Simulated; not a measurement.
# Al2H (doublet): correlated methods under varied settings at distance Al1–H3 = 1.995 Å

What do other methods and options give for Al2H (doublet) at this geometry, and how long do they take?

The runs use an electronic-structure code, Gaussian basis; the settings change from run to run.

15 further runs of the same task are left out: 13 that didn't finish, 2 set aside as unsound or not needed.

**1. The system**

The geometry derives from a PBE0/def2-TZVP stationary point (not a proven minimum). One bond is set to the value named and the two fragments are kept rigid.

3 atoms, charge 0, spin multiplicity 2.

Atoms are counted from 1 here; the program's logs count them from 0.

Bond lengths: Al1–Al2 2.677 Å.

**2. CISD/cc-pVDZ**

The input, in.yaml:

```yaml
crystal:
  periodic: [false, false, false]
  atoms:
    - {symbol: Al, position_ang: [0.000000, 0.000000, 0.227313]}
    - {symbol: Al, position_ang: [0.000000, 0.000000, -2.449625]}
    - {symbol: H, position_ang: [0.000000, 0.000000, 2.222313]}
basis:
  gaussian: {orbitals: cc-pVDZ}
magnetization: {spin_polarized: false, initial_magnetization: 1}
correlation: {active_space: {ras: {orbitals: [3, 1, 27], electrons: 7, max_holes: 2, max_particles: 2}, fixed_orbitals: true}}
accuracy: high
```

Started as:

```bash
dft run in.yaml --threads 1 --pin off --events-out ev --progress --plain --max-ram 2393MiB
```

The program printed:

```text
Functional definition: HF
  name "HF"
  cite "Fock, Z. Phys. 61, 126 (1930) doi:10.1007/BF01340294"
  parent pbe
  exchange = exact_x
  correlation = 0
799 factors; integrals over basis functions are off by at most 3.2e-9 eV
mean field evaluation 1: about -13178.2452 eV, gradient 8.3e0 eV
mean field evaluation 2: about -13178.2520 eV, gradient 8.3e0 eV
mean field evaluation 4: about -13179.0179 eV, gradient 1.1e0 eV
mean field evaluation 8: about -13179.0443 eV, gradient 2.4e-1 eV
mean field evaluation 16: about -13179.0481 eV, gradient 1.7e-8 eV
mean field evaluation 32: about -13179.0274 eV, gradient 6.9e-1 eV
mean field -13179.04809831 eV, -484.3210845333 hartree, gradient 1.7e-8 eV, S^2 0.750000; 4 other end points of the search recorded, 0 dependent functions left out
reference -13179.04809831 eV, -484.3210845333 hartree; 14, 13 occupied and 27, 28 virtual orbitals, 799 factors
state -13182.41928790 eV, -484.4449734658 hartree
Total energy: -13182.41928790 eV, -484.4449734658 hartree
```

Run time: 0.84 s. Hardware: 1 thread of Intel Xeon Platinum 8488C, shared host.

From the report: 5,302 determinants.

**3. MP2 on ROHF/def2-mTZVP**

The input, in.yaml:

```yaml
crystal:
  periodic: [false, false, false]
  atoms:
    - {symbol: Al, position_ang: [0.000000, 0.000000, 0.227313]}
    - {symbol: Al, position_ang: [0.000000, 0.000000, -2.449625]}
    - {symbol: H, position_ang: [0.000000, 0.000000, 2.222313]}
basis:
  gaussian: {orbitals: def2-mTZVP}
magnetization: {spin_polarized: false, initial_magnetization: 1}
correlation: {method: mp2, electrons: valence}
```

Same command.

The program printed:

```text
Functional definition: HF
  name "HF"
  cite "Fock, Z. Phys. 61, 126 (1930) doi:10.1007/BF01340294"
  parent pbe
  exchange = exact_x
  correlation = 0
421 factors; integrals over basis functions are off by at most 6.4e-4 eV
mean field evaluation 1: about -13178.0649 eV, gradient 8.3e0 eV
mean field evaluation 2: about -13178.1180 eV, gradient 8.4e0 eV
mean field evaluation 4: about -13178.8497 eV, gradient 1.2e0 eV
mean field evaluation 8: about -13178.8782 eV, gradient 2.6e-1 eV
mean field evaluation 16: about -13178.7753 eV, gradient 2.5e0 eV
mean field evaluation 32: about -13178.8839 eV, gradient 9.8e-2 eV
mean field -13178.88410214 eV, -484.3150577851 hartree, gradient 5.7e-6 eV, S^2 0.750000; 4 other end points of the search recorded, 0 dependent functions left out
mean field evaluation 64: about -13178.9317 eV, gradient 1.6e-2 eV
mean field evaluation 96: about -13178.9298 eV, gradient 1.3e-1 eV
10 core orbitals not correlated: weight in the atoms' cores, before any rotation towards them, 1.000 or more for the frozen orbitals, at most 0.000 for the correlated occupied ones
reference -13178.88410214 eV, -484.3150577851 hartree; 4, 3 occupied and 33, 34 virtual orbitals, 421 factors
second order -2.18631565 eV of doubles, -0.01760497 eV of singles
Total energy: -13181.08802276 eV, -484.3960503740 hartree
```

It took 0.72 s on 1 thread of Intel Xeon Platinum 8488C, shared host.

**4. HF/cc-pVDZ**

in.yaml, as its differences from that of step 3:

```diff
@@ -7,4 +7,6 @@
 basis:
-  gaussian: {orbitals: def2-mTZVP}
+  gaussian: {orbitals: cc-pVDZ, fitting: {mean_field: def2-universal-jkfit}, point_charges: [{charge: 0.50, position_ang: [3.018, 0.574, 0.843]}]}
 magnetization: {spin_polarized: false, initial_magnetization: 1}
-correlation: {method: mp2, electrons: valence}
+hamiltonian: {xc: hf}
+scf: {lower_state_search: off}
+output: {forces: true, orbitals: {seedname: orbitals}}
```

Same command.

The program printed:

```text
Functional definition: HF
  name "HF"
  cite "Fock, Z. Phys. 61, 126 (1930) doi:10.1007/BF01340294"
  parent pbe
  exchange = exact_x
  correlation = 0
these checks for a lower state are left out or cut short: stability, starts, cluster_reference, orbital_swaps, neighbouring_geometries, increment
274 factors; integrals over basis functions are off by at most 4.7e-1 eV
mean field evaluation 1: about -13178.2004 eV, gradient 9.7e0 eV
mean field evaluation 2: about -13179.1134 eV, gradient 3.6e0 eV
mean field evaluation 4: about -13179.2706 eV, gradient 5.0e-1 eV
mean field evaluation 8: about -13179.2849 eV, gradient 1.6e-6 eV
mean field -13179.28489641 eV, -484.3297867029 hartree, gradient 1.6e-6 eV, S^2 0.750000; 0 other end points of the search recorded, 0 dependent functions left out
the calculation of the forces begins
reference -13179.28489641 eV, -484.3297867029 hartree; 14, 13 occupied and 27, 28 virtual orbitals, 274 factors
Total energy: -13179.28489641 eV, -484.3297867029 hartree
Atom 0 at     0.000000     0.000000     0.227313 Å, force     0.231491     0.044028     2.870960 eV/Å
Atom 1 at     0.000000     0.000000    -2.449625 Å, force    -0.021286    -0.004048    -0.407385 eV/Å
Atom 2 at     0.000000     0.000000     2.222313 Å, force     0.012635     0.002403    -2.445348 eV/Å
Dipole moment:    -0.353881    -0.067305    -0.744292 e Å
Checks for a lower state left out: stability, starts, cluster_reference, orbital_swaps, neighbouring_geometries, increment
```

Run time: 0.12 s. Hardware: 1 thread of Intel Xeon Platinum 8488C, shared host.

**5. CCSD(T) on ROHF/6-31G***

The input, in.yaml:

```yaml
crystal:
  periodic: [false, false, false]
  atoms:
    - {symbol: Al, position_ang: [0.000000, 0.000000, 0.227313]}
    - {symbol: Al, position_ang: [0.000000, 0.000000, -2.449625]}
    - {symbol: H, position_ang: [0.000000, 0.000000, 2.222313]}
basis:
  gaussian: {orbitals: "6-31G*"}
magnetization: {spin_polarized: false, initial_magnetization: 1}
correlation: {method: ccsd_t, electrons: valence}
```

Launched as before.

The program printed:

```text
Functional definition: HF
  name "HF"
  cite "Fock, Z. Phys. 61, 126 (1930) doi:10.1007/BF01340294"
  parent pbe
  exchange = exact_x
  correlation = 0
362 factors; integrals over basis functions are off by at most 1.0e-3 eV
mean field evaluation 1: about -13177.3655 eV, gradient 8.2e0 eV
mean field evaluation 2: about -13177.3728 eV, gradient 8.2e0 eV
mean field evaluation 4: about -13178.0945 eV, gradient 1.1e0 eV
mean field evaluation 8: about -13178.1198 eV, gradient 2.6e-1 eV
mean field evaluation 16: about -13178.0132 eV, gradient 3.0e0 eV
mean field evaluation 32: about -13177.9268 eV, gradient 2.4e0 eV
mean field evaluation 64: about -13178.1250 eV, gradient 1.9e-4 eV
mean field evaluation 96: about -13175.9245 eV, gradient 6.8e-1 eV
mean field evaluation 128: about -13175.9792 eV, gradient 4.0e0 eV
mean field evaluation 160: about -13175.9542 eV, gradient 2.0e-1 eV
mean field -13178.12499292 eV, -484.2871610358 hartree, gradient 1.7e-6 eV, S^2 0.750000; 7 other end points of the search recorded, 0 dependent functions left out
mean field evaluation 192: about -13178.1638 eV, gradient 3.1e-1 eV
mean field evaluation 224: about -13178.1800 eV, gradient 2.7e-1 eV
mean field evaluation 256: about -13178.1814 eV, gradient 3.0e-4 eV
determinant -13178.12499292 eV, -484.2871610358 hartree, with singles and doubles -13181.43571312 eV, -484.4088277591 hartree
determinant -13176.03561991 eV, -484.2103779938 hartree, with singles and doubles -13179.52437578 eV, -484.3385874074 hartree
determinant -13175.95543061 eV, -484.2074310917 hartree, with singles and doubles -13179.58151339 eV, -484.3406871760 hartree
determinant -13175.73491292 eV, -484.1993272161 hartree, with singles and doubles -13179.31794533 eV, -484.3310012285 hartree
10 core orbitals not correlated: weight in the atoms' cores, before any rotation towards them, 1.000 or more for the frozen orbitals, at most 0.000 for the correlated occupied ones
reference -13178.12499292 eV, -484.2871610358 hartree; 4, 3 occupied and 26, 27 virtual orbitals, 362 factors
second order -2.38560105 eV of doubles, -0.02323432 eV of singles
cycle   1  -3.31033839 eV  change    3.8e-4 eV  update   7.8e-4
cycle   2  -3.31016369 eV  change    1.7e-4 eV  update   5.2e-4
cycle   3  -3.31006566 eV  change    9.8e-5 eV  update   3.2e-4
cycle   4  -3.31018875 eV  change   -1.2e-4 eV  update   1.3e-4
cycle   5  -3.31029259 eV  change   -1.0e-4 eV  update   5.4e-5
cycle   6  -3.31031070 eV  change   -1.8e-5 eV  update   2.4e-5
cycle   7  -3.31028993 eV  change    2.1e-5 eV  update   9.4e-6
cycle   8  -3.31027727 eV  change    1.3e-5 eV  update   3.4e-6
cycle   9  -3.31027554 eV  change    1.7e-6 eV  update   1.0e-6
perturbative correction -0.13521023 eV, -0.0049688845 hartree
Total energy: -13181.57047870 eV, -484.4137803027 hartree
```

It took 1.2 s on 1 thread of Intel Xeon Platinum 8488C, shared host.

From the report: correlation -3.4455 eV; T1 0.026; largest double amplitude 0.10.

**6. BCCD/STO-3G**

in.yaml, as its differences from that of step 5:

```diff
@@ -7,4 +7,5 @@
 basis:
-  gaussian: {orbitals: "6-31G*"}
+  gaussian: {orbitals: STO-3G}
 magnetization: {spin_polarized: false, initial_magnetization: 1}
-correlation: {method: ccsd_t, electrons: valence}
+hamiltonian: {xc: {name: B3LYP}}
+correlation: {method: bccd, electrons: outside_noble_gas, diis_vectors: 4}
```

Launched as before.

The program printed:

```text
Functional definition: B3LYP
  name "B3LYP"
  cite "Stephens, Devlin, Chabalowski & Frisch, J. Phys. Chem. 98, 11623 (1994) doi:10.1021/j100096a001"
  cite "Becke, Phys. Rev. A 38, 3098 (1988) doi:10.1103/PhysRevA.38.3098"
  cite "Lee, Yang & Parr, Phys. Rev. B 37, 785 (1988) doi:10.1103/PhysRevB.37.785"
  cite "Vosko, Wilk & Nusair, Can. J. Phys. 58, 1200 (1980) doi:10.1139/p80-159"
  parameter a0 = 0.2
  parameter ax = 0.72
  parameter ac = 0.81
  exchange = (1 - a0 - ax)*slater_x + ax*b88_x + a0*exact_x
  correlation = (1 - ac)*vwn_rpa_c + ac*lyp_c
196 factors; integrals over basis functions are off by at most 1.2e-4 eV
mean field evaluation 1: about -13041.9068 eV, gradient 1.6e1 eV
mean field evaluation 2: about -13041.9047 eV, gradient 1.6e1 eV
mean field evaluation 4: about -13043.5544 eV, gradient 7.0e0 eV
mean field evaluation 8: about -13043.9089 eV, gradient 6.0e-2 eV
mean field evaluation 16: about -13043.9044 eV, gradient 8.0e-1 eV
mean field evaluation 32: about -13043.8576 eV, gradient 2.3e0 eV
mean field -13043.90889299 eV, -479.3548103382 hartree, gradient 3.2e-6 eV, S^2 0.750000; 4 other end points of the search recorded, 0 dependent functions left out
mean field evaluation 64: about -13015.8154 eV, gradient 1.0e0 eV
mean field evaluation 96: about -13015.8117 eV, gradient 3.8e-1 eV
10 core orbitals not correlated: weight in the atoms' cores, before any rotation towards them, 0.999 or more for the frozen orbitals, at most 0.000 for the correlated occupied ones
reference -13015.39233976 eV, -478.3068463363 hartree; 4, 3 occupied and 5, 6 virtual orbitals, 196 factors
second order -1.80629069 eV of doubles, -0.10589984 eV of singles
cycle   1  -2.11036312 eV  change   -6.1e-1 eV  update   9.1e-2
cycle   2  -2.68118885 eV  change   -5.7e-1 eV  update   4.9e-2
cycle   3  -2.71279207 eV  change   -3.2e-2 eV  update   1.0e-2
cycle   4  -2.72804388 eV  change   -1.5e-2 eV  update   3.6e-3
cycle   5  -2.72746368 eV  change    5.8e-4 eV  update   1.7e-3
cycle   6  -2.72672484 eV  change    7.4e-4 eV  update   8.3e-4
cycle   7  -2.72631769 eV  change    4.1e-4 eV  update   5.3e-4
cycle   8  -2.72689844 eV  change   -5.8e-4 eV  update   2.6e-4
cycle   9  -2.72707448 eV  change   -1.8e-4 eV  update   1.6e-4
cycle  10  -2.72693945 eV  change    1.4e-4 eV  update   1.1e-4
cycle  11  -2.72676418 eV  change    1.8e-4 eV  update   6.7e-5
cycle  12  -2.72672920 eV  change    3.5e-5 eV  update   4.3e-5
cycle  13  -2.72676728 eV  change   -3.8e-5 eV  update   2.6e-5
cycle  14  -2.72681518 eV  change   -4.8e-5 eV  update   1.7e-5
cycle  15  -2.72682231 eV  change   -7.1e-6 eV  update   8.9e-6
cycle  16  -2.72681713 eV  change    5.2e-6 eV  update   5.1e-6
cycle  17  -2.72681657 eV  change    5.6e-7 eV  update   3.5e-6
WARN: the results are in doubt because among natural orbitals full CI differs from the method by -0.130 eV
Total energy: -13018.11915633 eV, -478.4070549970 hartree
In doubt: among natural orbitals full CI differs from the method by -0.130 eV
```

Run time: 0.9 s. Hardware: 1 thread of Intel Xeon Platinum 8488C, shared host.

From the report: correlation -2.7268 eV; largest double amplitude 0.13. Mind the lines of doubt at the end of the log.

**7. BCCD(T) on UHF/6-31G**

The input, in.yaml:

```yaml
crystal:
  periodic: [false, false, false]
  atoms:
    - {symbol: Al, position_ang: [0.000000, 0.000000, 0.227313]}
    - {symbol: Al, position_ang: [0.000000, 0.000000, -2.449625]}
    - {symbol: H, position_ang: [0.000000, 0.000000, 2.222313]}
basis:
  gaussian: {orbitals: 6-31G}
magnetization: {spin_polarized: true, initial_magnetization: 1}
correlation: {method: bccd_t, electrons: all}
output: {forces: true}
```

The command is unchanged.

The program printed:

```text
Functional definition: HF
  name "HF"
  cite "Fock, Z. Phys. 61, 126 (1930) doi:10.1007/BF01340294"
  parent pbe
  exchange = exact_x
  correlation = 0
308 factors; integrals over basis functions are off by at most 1.2e-4 eV
mean field evaluation 1: about -13177.0943 eV, gradient 5.6e0 eV
mean field evaluation 2: about -13177.0966 eV, gradient 5.7e0 eV
mean field evaluation 4: about -13177.7644 eV, gradient 6.3e-1 eV
mean field evaluation 8: about -13177.7896 eV, gradient 4.7e-2 eV
mean field evaluation 16: about -13177.7921 eV, gradient 1.5e-1 eV
mean field evaluation 32: about -13177.7893 eV, gradient 5.0e-2 eV
mean field evaluation 64: about -13177.7897 eV, gradient 5.4e-5 eV
mean field evaluation 96: about -13177.7897 eV, gradient 2.4e-6 eV
mean field evaluation 128: about -13176.3559 eV, gradient 1.2e0 eV
mean field evaluation 160: about -13176.5973 eV, gradient 5.1e-3 eV
mean field evaluation 192: about -13176.4561 eV, gradient 1.2e-3 eV
mean field evaluation 224: about -13175.9549 eV, gradient 8.3e-1 eV
mean field evaluation 256: about -13175.9243 eV, gradient 4.1e-2 eV
mean field evaluation 288: about -13175.6834 eV, gradient 1.3e0 eV
mean field evaluation 320: about -13175.4697 eV, gradient 5.5e-1 eV
mean field evaluation 352: about -13175.0992 eV, gradient 2.9e-3 eV
mean field evaluation 384: about -13176.4622 eV, gradient 1.9e-1 eV
mean field evaluation 416: about -13176.5780 eV, gradient 3.9e-1 eV
mean field evaluation 448: about -13175.9459 eV, gradient 4.0e-1 eV
mean field evaluation 480: about -13175.4719 eV, gradient 3.6e-1 eV
mean field evaluation 512: about -13174.9213 eV, gradient 2.4e0 eV
mean field evaluation 544: about -13175.2956 eV, gradient 6.5e-1 eV
mean field evaluation 576: about -13177.7897 eV, gradient 1.6e-2 eV
mean field -13177.79398467 eV, -484.2749967072 hartree, gradient 2.2e-6 eV, S^2 0.869227; 20 other end points of the search recorded, 0 dependent functions left out
determinant -13177.79398467 eV, -484.2749967072 hartree, with singles and doubles -13180.34997241 eV, -484.3689275238 hartree
determinant -13176.59736105 eV, -484.2310216001 hartree, with singles and doubles -13179.02575273 eV, -484.3202633483 hartree
determinant -13176.45614429 eV, -484.2258319797 hartree, with singles and doubles -13179.09681190 eV, -484.3228747248 hartree
determinant -13175.98026090 eV, -484.2083435880 hartree, with singles and doubles -13178.28029658 eV, -484.2928683402 hartree
determinant -13175.92403867 eV, -484.2062774591 hartree, with singles and doubles -13178.69678616 eV, -484.3081740497 hartree
determinant -13175.80828245 eV, -484.2020234964 hartree, with singles and doubles -13178.35664840 eV, -484.2956742178 hartree
determinant -13175.46851919 eV, -484.1895374269 hartree, with singles and doubles -13178.24815106 eV, -484.2916870142 hartree
determinant -13175.46267219 eV, -484.1893225535 hartree, with singles and doubles -13178.27755701 eV, -484.2927676629 hartree
determinant -13175.30608274 eV, -484.1835679975 hartree, with singles and doubles -13177.36078689 eV, -484.2590769822 hartree
determinant -13175.09919975 eV, -484.1759651877 hartree, with singles and doubles -13177.37061368 eV, -484.2594381100 hartree
reference -13177.79398467 eV, -484.2749967072 hartree; 14, 13 occupied and 14, 15 virtual orbitals, 308 factors
second order -1.71953769 eV of doubles, -0.00000000 eV of singles
cycle   1  -2.57140105 eV  change   -1.5e-2 eV  update   1.3e-2
cycle   2  -2.56393907 eV  change    7.5e-3 eV  update   9.0e-3
cycle   3  -2.55876762 eV  change    5.2e-3 eV  update   7.2e-3
cycle   4  -2.56158309 eV  change   -2.8e-3 eV  update   5.1e-3
cycle   5  -2.56410480 eV  change   -2.5e-3 eV  update   2.8e-3
cycle   6  -2.56331769 eV  change    7.9e-4 eV  update   1.2e-3
cycle   7  -2.56328689 eV  change    3.1e-5 eV  update   6.7e-4
cycle   8  -2.56329847 eV  change   -1.2e-5 eV  update   3.9e-4
cycle   9  -2.56319002 eV  change    1.1e-4 eV  update   1.8e-4
cycle  10  -2.56319256 eV  change   -2.5e-6 eV  update   7.9e-5
cycle  11  -2.56319209 eV  change    4.8e-7 eV  update   3.8e-5
cycle  12  -2.56319862 eV  change   -6.5e-6 eV  update   1.9e-5
cycle  13  -2.56319781 eV  change    8.1e-7 eV  update   1.1e-5
cycle  14  -2.56319607 eV  change    1.7e-6 eV  update   5.5e-6
cycle  15  -2.56319616 eV  change   -8.7e-8 eV  update   2.7e-6
cycle  16  -2.56319656 eV  change   -4.0e-7 eV  update   1.4e-6
cycle  17  -2.56319668 eV  change   -1.2e-7 eV  update   9.1e-7
cycle  18  -2.56319684 eV  change   -1.6e-7 eV  update   6.6e-7
cycle  19  -2.56319677 eV  change    6.8e-8 eV  update   5.2e-7
cycle  20  -2.56319690 eV  change   -1.3e-7 eV  update   3.8e-7
cycle  21  -2.56319692 eV  change   -2.1e-8 eV  update   2.7e-7
cycle  22  -2.56319697 eV  change   -4.7e-8 eV  update   1.7e-7
cycle  23  -2.56319696 eV  change    8.3e-9 eV  update   1.1e-7
perturbative correction -0.07650318 eV, -0.0028114401 hartree
the calculation of the forces begins
Total energy: -13180.43368482 eV, -484.3720038981 hartree
Atom 0 at     0.000000     0.000000     0.227313 Å, force     0.000000    -0.000000     2.218122 eV/Å
Atom 1 at     0.000000     0.000000    -2.449625 Å, force    -0.000000    -0.000000    -0.603463 eV/Å
Atom 2 at     0.000000     0.000000     2.222313 Å, force     0.000000     0.000000    -1.614659 eV/Å
Dipole moment:     0.000000     0.000000    -0.302725 e Å
```

Run time: 4.9 s. Hardware: 1 thread of Intel Xeon Platinum 8488C, shared host.

From the report: ⟨S²⟩ of the determinant 0.869 (pure doublet: 0.75); correlation -2.6397 eV; largest double amplitude 0.11.

**8. All runs side by side**

Where basis and cores are those of an earlier UCCSDT(Q)/cc-pVDZ run (-13182.8886 eV), and the state is the same kind, the miss against it is given. † marks a result that the program doubts.

```csv
level,correlated,functions,energy (eV),from UCCSDT(Q) (meV),time
CISD/cc-pVDZ,outside noble gas,41,-13182.4193,469.3,0.84 s
MP2 on ROHF/def2-mTZVP,valence,47,-13181.0880,,0.72 s
HF/cc-pVDZ (beside a point charge),,41,-13179.2849,,0.12 s
CCSD(T) on ROHF/6-31G*,valence,40,-13181.5705,,1.2 s
BCCD/STO-3G (on B3LYP orbitals) †,outside noble gas,19,-13018.1192,,0.9 s
BCCD(T) on UHF/6-31G,all,28,-13180.4337,,4.9 s
```

**9. Results**

```
quantity                                       value
    runs                                           6
quickest  HF/cc-pVDZ (beside a point charge), 0.12 s
 slowest                 BCCD(T) on UHF/6-31G, 4.9 s
```

What this shows: Total energies in different bases, with other cores or another treatment of relativity can't be set against each other. BCCD(T) on UHF/6-31G took 41 times as long as HF/cc-pVDZ (beside a point charge); the jobs differ in more than the method.
